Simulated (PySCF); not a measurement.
A calculation on rock-salt LiH returned lattice constant a 4.097 Å, bulk modulus 33.1 GPa, cohesive energy 1.83 eV/atom.

For reference: lattice constant a 3.979 Å (measured, static lattice: zero-point anharmonic expansion removed; as tabulated in Mejia-Rodriguez and Trickey (2018), arXiv:1807.09216); bulk modulus 40.1 GPa (measured, 0 K value with the zero-point phonon effect removed; as tabulated in Mejia-Rodriguez and Trickey (2018), arXiv:1807.09216); cohesive energy 2.49 eV/atom (measured, static lattice: zero-point vibration energy added; as tabulated in Mejia-Rodriguez and Trickey (2018), arXiv:1807.09216).

Task: Which level of theory produced these numbers?
A) CCSD (PySCF)
B) Hartree–Fock (PySCF)
C) PBE0 (PySCF)
D) CCSD(T) (PySCF)

Result: B, Hartree–Fock (PySCF)

The others give (CCSD and CCSD(T) with the Li 1s shell left uncorrelated, which matters for the lattice constant): CCSD(T) 4.024 Å, 36.6 GPa, 2.51 eV/atom; CCSD 4.031 Å, 36.1 GPa, 2.49 eV/atom; PBE0 3.999 Å, 37.6 GPa, 2.37 eV/atom.

Unless a cell is named, each level is at its own relaxed cell (CCSD 8.19, CCSD(T) 8.15, Hartree–Fock 8.60, PBE0 8.00 Å³/atom).
